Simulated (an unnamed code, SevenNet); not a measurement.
## Rutile GeO₂: properties by level of theory

Reference values: lattice constant a 4.397 Å (measured, temperature not stated, no zero-point or thermal correction; as tabulated in Saito and Ono (2011), arXiv:1008.4998); lattice parameter c 2.862 Å (measured, room temperature, no zero-point or thermal correction; as tabulated in Hiroi (2015), arXiv:1503.02262).

| level (code) | lattice constant a (Å) | lattice parameter c (Å) |
|---|---|---|
| SevenNet-0 | 4.484 | 2.909 |
| LDA (unnamed code) | 4.379 | 2.865 |
| revPBE (unnamed code) | 4.524 | 2.912 |

Differences from the reference values (errors of the level alone only where the reference is corrected to a static lattice):

```json
[
 {"level": "SevenNet-0", "lattice constant a (%)": "+1.98", "lattice parameter c (%)": "+1.64"},
 {"level": "LDA", "lattice constant a (%)": "-0.41", "lattice parameter c (%)": "+0.10"},
 {"level": "revPBE", "lattice constant a (%)": "+2.89", "lattice parameter c (%)": "+1.75"}
]
```

Nearest: lattice constant a, not ranked (reference at room or unstated temperature); lattice parameter c, not ranked (reference at room or unstated temperature).

Machine-learned potentials (SevenNet-0) are trained on DFT data: a solid inside that data is no test of them.

The unnamed code's density-functional and Hartree–Fock values are scalar-relativistic unless marked +SOC, with PAW data made under PBE.

Differences are worked out from the printed values.

The computed numbers hold no vibrational or temperature effects.

The unnamed code is a quantum-chemistry and plane-wave program.
